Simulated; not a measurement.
With PBE in a plane-wave PAW code, AlNi in the CsCl type structure (Pm-3m) relaxes to a = 2.893 Å. Against the elements it lies at -0.65 eV/atom, with no fitted shifts.

Electronic character: metallic (no gap). The magnetic state found is non-magnetic (starting moments vanished).

The bulk modulus is 159 GPa.

Measured, for comparison: a (Å) 2.882 [static lattice; 0 K; as given in H. Levämäki, M. P. J. Punkkinen, K. Kokko et al., Physical Review B (2014), arXiv:1402.3671] against 2.893; B₀ (GPa) 156 [room temperature; as given in arXiv:1910.09660] against 159; ΔH_f (eV/atom) -0.64 [room temperature; 298 K; as given in Amanda Wang, Ryan Kingsbury, Matthew McDermott et al., Scientific Reports (2021), doi:10.1038/s41598-021-94550-5] against -0.65. The calculation is for a static lattice.

The PBE relaxation kept the symmetry of its start. The workflow began spin-polarised and lost its moments. The references are the lowest solids computed at this level, not always the standard phases.

Potentials: the later of the program's two PAW sets.
